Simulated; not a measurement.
# SiCl+ (triplet): one geometry, many settings, part 2 of 2

Gaussian basis; the settings change from run to run. Earlier steps stand in the parts before.

## 5. BCCD/6-31++G**

in.yaml reads:

```yaml
crystal:
  periodic: [false, false, false]
  atoms:
    - {symbol: Si, position_ang: [0.000000, 0.000000, 0.000000]}
    - {symbol: Cl, position_ang: [0.000000, 0.000000, 2.067100]}
basis:
  gaussian: {orbitals: "6-31++G**"}
total_charge: 1
magnetization: {spin_polarized: false, initial_magnetization: 2}
hamiltonian: {xc: {name: PBE0}}
correlation: {method: bccd, electrons: outside_noble_gas}
accuracy: high
output: {forces: true}
```

On the command line:

```console
dft run in.yaml --threads 1 --pin off --events-out ev --progress --plain --max-ram 2393MiB
```

Log:

```text
Functional definition: PBE0
  name "PBE0"
  cite "Adamo & Barone, J. Chem. Phys. 110, 6158 (1999) doi:10.1063/1.478522"
  cite "Perdew, Burke & Ernzerhof, Phys. Rev. Lett. 77, 3865 (1996) doi:10.1103/PhysRevLett.77.3865"
  parent pbe
  parameter a = 0.25
  parameter kappa = 0.804
  parameter beta = 0.06672455060314922
  exchange = (1 - a)*pbe_x(kappa = kappa, mu = beta*pi^2/3) + a*exact_x
  correlation = pbe_c(beta = beta)
750 factors; integrals over basis functions are off by at most 3.5e-9 eV
mean field evaluation 1: about -20375.3993 eV, gradient 3.2e1 eV
mean field evaluation 2: about -20375.4417 eV, gradient 3.2e1 eV
mean field evaluation 4: about -20379.3823 eV, gradient 7.9e0 eV
mean field evaluation 8: about -20379.7418 eV, gradient 4.9e-1 eV
mean field evaluation 16: about -20379.7429 eV, gradient 9.3e-6 eV
mean field evaluation 32: about -20379.5319 eV, gradient 2.5e0 eV
mean field evaluation 64: about -20378.2939 eV, gradient 5.5e-1 eV
mean field -20379.74289084 eV, -748.9417373526 hartree, gradient 6.6e-9 eV, S^2 2.000000; 6 other end points of the search recorded, 0 dependent functions left out
mean field evaluation 96: about -20351.1104 eV, gradient 1.6e1 eV
mean field evaluation 128: about -20354.3970 eV, gradient 6.5e-1 eV
10 core orbitals not correlated: weight in the atoms' cores, before any rotation towards them, 1.000 or more for the frozen orbitals, at most 0.000 for the correlated occupied ones
reference -20353.96121184 eV, -747.9942781248 hartree; 6, 4 occupied and 30, 32 virtual orbitals, 750 factors
second order -4.81540989 eV of doubles, -0.24007049 eV of singles
cycle   1  -5.20565053 eV  change   -1.6e-1 eV  update   8.3e-2
cycle   2  -5.34399865 eV  change   -1.4e-1 eV  update   3.1e-2
cycle   3  -5.40070188 eV  change   -5.7e-2 eV  update   1.5e-2
cycle   4  -5.40342160 eV  change   -2.7e-3 eV  update   5.3e-3
cycle   5  -5.40302601 eV  change    4.0e-4 eV  update   2.6e-3
cycle   6  -5.40302895 eV  change   -2.9e-6 eV  update   8.5e-4
cycle   7  -5.40312979 eV  change   -1.0e-4 eV  update   3.0e-4
cycle   8  -5.40319011 eV  change   -6.0e-5 eV  update   1.1e-4
cycle   9  -5.40320418 eV  change   -1.4e-5 eV  update   5.8e-5
cycle  10  -5.40321980 eV  change   -1.6e-5 eV  update   2.6e-5
cycle  11  -5.40322930 eV  change   -9.5e-6 eV  update   1.1e-5
cycle  12  -5.40322938 eV  change   -8.0e-8 eV  update   4.6e-6
cycle  13  -5.40323057 eV  change   -1.2e-6 eV  update   2.2e-6
cycle  14  -5.40323006 eV  change    5.1e-7 eV  update   1.0e-6
cycle  15  -5.40322971 eV  change    3.5e-7 eV  update   4.2e-7
cycle  16  -5.40322995 eV  change   -2.4e-7 eV  update   1.9e-7
cycle  17  -5.40322989 eV  change    5.6e-8 eV  update   1.0e-7
cycle  18  -5.40323000 eV  change   -1.1e-7 eV  update   5.8e-8
cycle  19  -5.40323002 eV  change   -2.5e-8 eV  update   3.3e-8
cycle  20  -5.40323001 eV  change    1.9e-8 eV  update   2.3e-8
cycle  21  -5.40323003 eV  change   -2.7e-8 eV  update   7.2e-8
cycle  22  -5.40323004 eV  change   -6.5e-9 eV  update   2.6e-8
cycle  23  -5.40323005 eV  change   -1.2e-8 eV  update   8.6e-9
cycle  24  -5.40323005 eV  change   -3.0e-9 eV  update   3.3e-9
cycle  25  -5.40323005 eV  change  -7.2e-10 eV  update   1.4e-9
cycle  26  -5.40323005 eV  change   1.8e-10 eV  update  6.4e-10
the calculation of the forces begins
Total energy: -20359.36444190 eV, -748.1928431669 hartree
Atom 0 at     0.000000     0.000000     0.000000 Å, force    -0.000000     0.000000     1.018170 eV/Å
Atom 1 at     0.000000     0.000000     2.067100 Å, force    -0.000000     0.000000    -1.018170 eV/Å
Dipole moment:     0.000000    -0.000000    -0.893437 e Å
```

Run time: 18 s. Hardware: 1 thread of Arm Neoverse V1, shared host; peak memory 0.25 GiB.

From the report: correlation -5.4032 eV; largest double amplitude 0.06.

## 6. CCSDT(Q) on UHF/6-31G*

in.yaml reads:

```yaml
crystal:
  periodic: [false, false, false]
  atoms:
    - {symbol: Si, position_ang: [0.000000, 0.000000, 0.000000]}
    - {symbol: Cl, position_ang: [0.000000, 0.000000, 2.067100]}
basis:
  gaussian: {orbitals: "6-31G*"}
total_charge: 1
magnetization: {spin_polarized: true, initial_magnetization: 2}
correlation: {method: ccsdt_q, electrons: outside_noble_gas}
output: {forces: true}
```

Same command.

Log:

```text
Functional definition: HF
  name "HF"
  cite "Fock, Z. Phys. 61, 126 (1930) doi:10.1007/BF01340294"
  parent pbe
  exchange = exact_x
  correlation = 0
587 factors; integrals over basis functions are off by at most 1.4e-7 eV
mean field evaluation 1: about -20351.7440 eV, gradient 1.8e1 eV
mean field evaluation 2: about -20351.7901 eV, gradient 1.8e1 eV
mean field evaluation 4: about -20354.2893 eV, gradient 2.0e0 eV
mean field evaluation 8: about -20354.3768 eV, gradient 2.7e-1 eV
mean field evaluation 16: about -20354.3807 eV, gradient 3.5e-6 eV
mean field evaluation 32: about -20353.4418 eV, gradient 2.0e-1 eV
mean field evaluation 64: about -20354.3807 eV, gradient 2.3e-6 eV
mean field evaluation 96: about -20353.2174 eV, gradient 1.8e-6 eV
mean field evaluation 128: about -20353.7906 eV, gradient 5.9e0 eV
mean field evaluation 160: about -20353.2174 eV, gradient 6.3e-4 eV
mean field evaluation 192: about -20353.2074 eV, gradient 3.3e-1 eV
mean field evaluation 224: about -20351.0216 eV, gradient 1.0e1 eV
mean field evaluation 256: about -20352.7148 eV, gradient 7.5e0 eV
mean field evaluation 288: about -20353.2131 eV, gradient 2.8e-1 eV
mean field evaluation 320: about -20354.3807 eV, gradient 5.7e-4 eV
mean field evaluation 352: about -20350.3036 eV, gradient 5.6e0 eV
mean field evaluation 384: about -20347.1452 eV, gradient 1.7e1 eV
mean field evaluation 416: about -20353.4420 eV, gradient 1.3e-1 eV
mean field evaluation 448: about -20353.2174 eV, gradient 4.5e-4 eV
mean field evaluation 480: about -20350.0739 eV, gradient 5.8e0 eV
mean field -20354.38066837 eV, -748.0096928680 hartree, gradient 3.5e-6 eV, S^2 2.015474; 8 other end points of the search recorded, 0 dependent functions left out
determinant -20354.38066837 eV, -748.0096928680 hartree, with singles and doubles -20359.41337577 eV, -748.1946414535 hartree
determinant -20353.44233974 eV, -747.9752099266 hartree, with singles and doubles -20358.46076506 eV, -748.1596336557 hartree
determinant -20353.21738644 eV, -747.9669430453 hartree, with singles and doubles -20358.26236629 eV, -748.1523426351 hartree
10 core orbitals not correlated: weight in the atoms' cores, before any rotation towards them, 1.000 or more for the frozen orbitals, at most 0.000 for the correlated occupied ones
reference -20354.38066837 eV, -748.0096928680 hartree; 6, 4 occupied and 22, 24 virtual orbitals, 587 factors
second order -4.41501631 eV of doubles, -0.00000000 eV of singles
cycle   1  -4.79257952 eV  change   -3.8e-1 eV  update   8.3e-2
cycle   2  -5.03510020 eV  change   -2.4e-1 eV  update   4.3e-2
cycle   3  -5.25734182 eV  change   -2.2e-1 eV  update   3.1e-2
cycle   4  -5.23611307 eV  change    2.1e-2 eV  update   1.1e-2
cycle   5  -5.23591250 eV  change    2.0e-4 eV  update   6.1e-3
cycle   6  -5.24305202 eV  change   -7.1e-3 eV  update   2.8e-3
cycle   7  -5.24377604 eV  change   -7.2e-4 eV  update   1.5e-3
cycle   8  -5.24362499 eV  change    1.5e-4 eV  update   7.3e-4
cycle   9  -5.24398748 eV  change   -3.6e-4 eV  update   4.8e-4
cycle  10  -5.24375256 eV  change    2.3e-4 eV  update   2.8e-4
cycle  11  -5.24403686 eV  change   -2.8e-4 eV  update   1.5e-4
cycle  12  -5.24399476 eV  change    4.2e-5 eV  update   6.8e-5
cycle  13  -5.24397263 eV  change    2.2e-5 eV  update   3.5e-5
cycle  14  -5.24399174 eV  change   -1.9e-5 eV  update   1.7e-5
cycle  15  -5.24400157 eV  change   -9.8e-6 eV  update   8.7e-6
cycle  16  -5.24400708 eV  change   -5.5e-6 eV  update   5.0e-6
cycle  17  -5.24400886 eV  change   -1.8e-6 eV  update   2.2e-6
cycle  18  -5.24400658 eV  change    2.3e-6 eV  update   1.3e-6
cycle  19  -5.24400568 eV  change    8.9e-7 eV  update   6.5e-7
perturbative correction -0.01360357 eV, -0.0004999218 hartree
the calculation of the forces begins
Total energy: -20359.63827762 eV, -748.2029064441 hartree
Atom 0 at     0.000000     0.000000     0.000000 Å, force     0.000000     0.000000     0.939574 eV/Å
Atom 1 at     0.000000     0.000000     2.067100 Å, force     0.000000    -0.000000    -0.939574 eV/Å
Dipole moment:     0.000000     0.000000    -0.848098 e Å
```

Wall time 58 s (1 thread of Arm Neoverse V1, shared host); peak memory 0.66 GiB.

From the report: ⟨S²⟩ of the determinant 2.015 (pure triplet: 2.00); correlation -5.2576 eV; T1 0.029; largest double amplitude 0.07.

## 7. The runs in one table

```
                                      level         correlated  functions  energy (eV)   time
                      BCCD(T) on ROHF/6-31G  outside noble gas         26  -20355.1810    2 s
CASSCF(4,3)/6-31G* (mean of several states)                            38  -20351.8876  2.6 s
                      BCCD on UHF/def2-SVPD            valence         51  -20354.5620   16 s
          BCCD/6-31++G** (on PBE0 orbitals)  outside noble gas         46  -20359.3644   18 s
                     CCSDT(Q) on UHF/6-31G*  outside noble gas         38  -20359.6383   58 s
```

## 8. Results

This closing draws on all 2 parts.

| quantity | value |
| --- | --- |
| runs | 5 |
| quickest | BCCD(T) on ROHF/6-31G, 2 s |
| slowest | CCSDT(Q) on UHF/6-31G*, 58 s |

What this shows: Total energies in different bases, with other cores or another treatment of relativity can't be set against each other. CCSDT(Q) on UHF/6-31G* took 28 times as long as BCCD(T) on ROHF/6-31G; the jobs differ in more than the method.
